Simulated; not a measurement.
## Fluorite BaF₂, band gap

Reference value: 10.5 eV (measured, temperature not stated, not corrected to a static lattice; as tabulated in Aguado et al. (1999), arXiv:cond-mat/9901145).

All levels are at the measured cell.

Question: Put these levels in order of the band gap that they give for fluorite BaF₂, smallest first: B3LYP (VWN-RPA form), G0W0@PBE+SOC, Hartree–Fock, PBE, r²SCAN.

Answer: PBE (6.83 eV), r²SCAN (7.40 eV), B3LYP (VWN-RPA form) (9.00 eV), G0W0@PBE+SOC (10.08 eV), Hartree–Fock (17.64 eV)

Differences against the reference: PBE -3.67 eV, r²SCAN -3.10 eV, B3LYP (VWN-RPA form) -1.50 eV, Hartree–Fock +7.14 eV, G0W0@PBE+SOC -0.42 eV.

Semilocal Kohn–Sham gaps run low as a rule, and all computed gaps are for a static lattice, while measured ones hold electron–phonon shifts unless said otherwise. Levels without +SOC have no spin–orbit coupling; where heavier elements are present it shifts gaps, mostly down, and can invert bands.  G0W0@PBE+SOC: the correction to the complete basis was taken at k points off the band edges. G0W0@PBE+SOC: spin–orbit coupling enters as the shift of the gap found with a semilocal functional. Values are at the measured cell. Cutoffs and k meshes differ between the levels. The program's density-functional and Hartree–Fock values are scalar-relativistic unless marked +SOC, with PAW data made under PBE.

Differences are worked out from the printed values.
